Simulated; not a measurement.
# BF (triplet): inputs that go wrong

2 inputs are run for BF (triplet) as typed; the log has to tell whether the result can be used and what must change.

Program: an electronic-structure code, Gaussian basis. Level of theory: the settings change from run to run. These are calculated values, not measurements.

7 further runs of the same task are left out: 1 that didn't finish, 6 set aside as unsound or not needed.

## 1. What is computed

The geometry is a PBE0/def2-TZVP stationary point (not a proven minimum) of the parent state, kept for this charge and spin.

2 atoms, charge 0, spin multiplicity 3.

Atoms are counted from 1 here; the program's logs count them from 0.

Bond lengths: B1–F2 1.263 Å.

## 2. Attempt 1

in.yaml

```yaml
crystal:
  periodic: [false, false, false]
  atoms:
    - {symbol: B, position_ang: [0.000000, 0.000000, 0.000000]}
    - {symbol: F, position_ang: [0.000000, 0.000000, 1.263100]}
basis:
  gaussian: {orbitals: 6-31G}
correlation: {method: sc_nevpt2, electrons: valence, active_space: {window: {electrons: 4, orbitals: 4}}}
accuracy: high
magnetization: {spin_polarized: true, initial_magnetization: 2}
```

Command:

```sh
$ dft run in.yaml --threads 1 --pin off --events-out ev --progress --plain --max-ram 2393MiB
```

Output:

```text
Error: invalid value for `correlation.active_space`: it starts from restricted Hartree–Fock orbitals; set hamiltonian.xc: hf without magnetization.spin_polarized
```

Run time: 0.07 s. Hardware: 1 thread of AMD EPYC, shared host.

Diagnosis: The run was refused. An active space is asked on unrestricted orbitals. Cure: drop spin_polarized: true.

## 3. Attempt 2

in.yaml

```yaml
crystal:
  periodic: [false, false, false]
  atoms:
    - {symbol: B, position_ang: [0.300000, 0.300000, 1.313100]}
    - {symbol: F, position_ang: [0.000000, 0.000000, 1.263100]}
basis:
  gaussian: {orbitals: cc-pVDZ}
magnetization: {spin_polarized: false, initial_magnetization: 2}
correlation: {method: fic_mrcisd_q, electrons: outside_noble_gas, active_space: {window: {electrons: 6, orbitals: 4}, states: [{multiplicity: 3, weights: [1, 1]}]}}
```

Launched as before.

Output, shortened:

```text
Functional definition: HF
  name "HF"
  cite "Fock, Z. Phys. 61, 126 (1930) doi:10.1007/BF01340294"
  parent pbe
[...]
442 factors; integrals over basis functions are off by at most 1.2e-7 eV
[...]
a density is far from that of the atoms, so the factors are made again for it
474 factors; integrals over basis functions are off by at most 4.7e-8 eV
[...]
mean field -3133.18240480 eV, -115.1423296292 hartree, gradient 1.5e-6 eV, S^2 2.000000; 8 other end points of the search recorded, 0 dependent functions left out
reference -3133.18240480 eV, -115.1423296292 hartree; 8, 6 occupied and 20, 22 virtual orbitals, 474 factors
state -3132.17751777 eV, -115.1054007120 hartree
state -3127.69200292 eV, -114.9405610814 hartree
contracted CI cycle   1: correlation 0.00000000 eV, 0.0000000000 hartree, residual 2.89e1 eV
[...]
contracted CI cycle   2: correlation -5.07115887 eV, -0.1863616512 hartree, residual 3.29e0 eV
contracted CI cycle   3: correlation -5.17773003 eV, -0.1902780690 hartree, residual 7.84e-1 eV
contracted CI cycle   4: correlation -5.18566815 eV, -0.1905697896 hartree, residual 2.77e-1 eV
contracted CI cycle   5: correlation -5.18691086 eV, -0.1906154584 hartree, residual 1.19e-1 eV
contracted CI cycle   6: correlation -5.18708977 eV, -0.1906220332 hartree, residual 4.46e-2 eV
contracted CI cycle   7: correlation -5.18711191 eV, -0.1906228469 hartree, residual 1.40e-2 eV
contracted CI cycle   8: correlation -5.18711424 eV, -0.1906229326 hartree, residual 4.31e-3 eV
contracted CI cycle   9: correlation -5.18711449 eV, -0.1906229415 hartree, residual 1.50e-3 eV
contracted CI cycle  10: correlation -5.18711452 eV, -0.1906229425 hartree, residual 4.72e-4 eV
state -3127.69200292 eV, -114.9405610814 hartree; corrected -3133.14011040 eV, -115.1407753386 hartree
Total energy: -3135.35230479 eV, -115.2220719827 hartree
```

Run time: 5.5 s. Hardware: 1 thread of AMD EPYC, shared host.

What is wrong: The run converged, which proves nothing about the input. One atom lies on top of another. The shortest distance is 0.43 Å, against 1.26 Å in the geometry of step 1. Its energy belongs to another geometry. Cure: restore its position.

## 4. Summary

```tsv
attempt	level	ended	cause	time
1	NEVPT2(4,4)/6-31G	refused	an active space is asked on unrestricted orbitals	0.07 s
2	MRCISD+Q(6,4)/cc-pVDZ	converged	one atom lies on top of another	5.5 s
```

1 refused, 1 converged. The input that converges on a wrong geometry or spin is the dangerous one: no error points at it, so geometry and ⟨S²⟩ have to be checked.
